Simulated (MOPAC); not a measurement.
Input file for MOPAC: PM6 on CH2O (SMILES C=O), a point of a bond scan (R = 1.661 Å).

```
PM6 1SCF PRECISE CHARGE=0 THREADS=1
CH2O

C     -0.51670579 1     0.09829943 1     0.00047919 1
O      0.66103162 1    -0.12575634 1    -0.00061304 1
H     -1.64582881 1    -1.12028593 1     0.00085017 1
H     -0.91856377 1     1.13034498 1     0.00130264 1
```

Program output:

```
*******************************************************************************
 **                                                                           **
 **                              MOPAC v23.2.5                                **
 **                                                                           **
 *******************************************************************************
 ** MOPAC's Digital Object Identifier: https://doi.org/10.5281/zenodo.6511958 **
 **                                                                           **
 ** Please cite the open-source release paper for use of this MOPAC version:  **
 ** J. E. Moussa and J. J. P. Stewart (2026)                                  **
 ** MOPAC: An open-source semiempirical molecular orbital program             **
 ** J. Open Source Softw., 11(119), 8025, https://doi.org/10.21105/joss.08025 **
 *******************************************************************************

                              PM6 CALCULATION RESULTS

 *******************************************************************************
 *  PM6        - The PM6 Hamiltonian to be used
 *
 *
 *
 *                 CHARGE ON SYSTEM = 0
 *
 *
 *
 *  PRECISE    - TIGHTER CRITERIA TO BE USED
 *  1SCF       - DO 1 SCF AND THEN STOP
 *  THREADS=1  - MULTI-THREADING NOT USED
 *  T=         - A TIME OF 172800.0 SECONDS REQUESTED
 *  DUMP=N     - RESTART FILE WRITTEN EVERY 7200.0 SECONDS REQUESTED
 *******************************************************************************
PM6 1SCF PRECISE CHARGE=0 THREADS=1
 CH2O

   ATOM   CHEMICAL          X               Y               Z
  NUMBER   SYMBOL      (ANGSTROMS)     (ANGSTROMS)     (ANGSTROMS)

     1       C         -0.51670579  *   0.09829943  *   0.00047919  *
     2       O          0.66103162  *  -0.12575634  *  -0.00061304  *
     3       H         -1.64582881  *  -1.12028593  *   0.00085017  *
     4       H         -0.91856377  *   1.13034498  *   0.00130264  *



          CARTESIAN COORDINATES

    NO.       ATOM           X           Y           Z

     1         C         -0.5167      0.0983      0.0005
     2         O          0.6610     -0.1258     -0.0006
     3         H         -1.6458     -1.1203      0.0009
     4         H         -0.9186      1.1303      0.0013

 General Reference for PM6:
 "Optimization of Parameters for Semiempirical Methods V: Modification of NDDO Approximations
 and Application to 70 Elements", J. J. P. Stewart, J. Mol. Mod., 13, 1173-1213 (2007)
 URL: https://link.springer.com/article/10.1007/s00894-007-0233-4

           Empirical Formula: C H2 O  =     4 atoms



      MOLECULAR POINT GROUP   :   Cs


      RHF CALCULATION, NO. OF DOUBLY OCCUPIED LEVELS = 6


 -------------------------------------------------------------------------------
 PM6 1SCF PRECISE CHARGE=0 THREADS=1
 CH2O



     1SCF WAS SPECIFIED, SO BFGS WAS NOT USED
     SCF FIELD WAS ACHIEVED


                              PM6 CALCULATION
                                                       MOPAC v23.2.5 Linux




          FINAL HEAT OF FORMATION =         30.66767 KCAL/MOL =     128.31352 KJ/MOL


          COSMO AREA              =         64.26 SQUARE ANGSTROMS
          COSMO VOLUME            =         45.32 CUBIC ANGSTROMS

          IONIZATION POTENTIAL    =          9.367405 EV
          HOMO LUMO ENERGIES (EV) =         -9.367  0.440
          NO. OF FILLED LEVELS    =          6
          MOLECULAR WEIGHT        =         30.0262         POINT GROUP:  Cs

          MOLECULAR DIMENSIONS (Angstroms)

            Atom       Atom       Distance
            H     3    O     2     2.51211
            H     4    O     2     1.77883
            C     1    H     4     0.00000


          SCF CALCULATIONS        =          1





   ATOM   CHEMICAL          X               Y               Z
  NUMBER   SYMBOL      (ANGSTROMS)     (ANGSTROMS)     (ANGSTROMS)

     1       C         -0.51670579  *   0.09829943  *   0.00047919  *
     2       O          0.66103162  *  -0.12575634  *  -0.00061304  *
     3       H         -1.64582881  *  -1.12028593  *   0.00085017  *
     4       H         -0.91856377  *   1.13034498  *   0.00130264  *

                             CARTESIAN COORDINATES

   1    C       -0.516705790     0.098299430     0.000479190
   2    O        0.661031620    -0.125756340    -0.000613040
   3    H       -1.645828810    -1.120285930     0.000850170
   4    H       -0.918563770     1.130344980     0.001302640


           Empirical Formula: C H2 O  =     4 atoms



      MOLECULAR POINT GROUP   :   Cs


                  EIGENVALUES
 -31.84624 -21.84083 -16.01798 -14.67198 -14.06285  -9.36740   0.43993   1.14201
   4.64253   4.86223


              NET ATOMIC CHARGES AND DIPOLE CONTRIBUTIONS

  ATOM NO.   TYPE          CHARGE      No. of ELECS.   s-Pop       p-Pop
    1          C           0.185434        3.8146     1.24057     2.57400
    2          O          -0.406408        6.4064     1.84641     4.56000
    3          H           0.115164        0.8848     0.88484
    4          H           0.105810        0.8942     0.89419
 DIPOLE           X         Y         Z       TOTAL
 POINT-CHG.    -3.128     0.288     0.003     3.141
 HYBRID         0.419     0.187    -0.000     0.459
 SUM           -2.708     0.475     0.002     2.750


          ATOMIC ORBITAL ELECTRON POPULATIONS

     Atom    s        px        py        pz
    1  C   1.24057   0.91801   1.03651   0.61947
    2  O   1.84641   1.31572   1.86375   1.38053
    3  H   0.88484
    4  H   0.89419

 **********************
 *                    *
 * JOB ENDED NORMALLY *
 *                    *
 **********************




 == MOPAC DONE ==
```

The run finished.

Cost: very roughly 0.020 core-seconds.
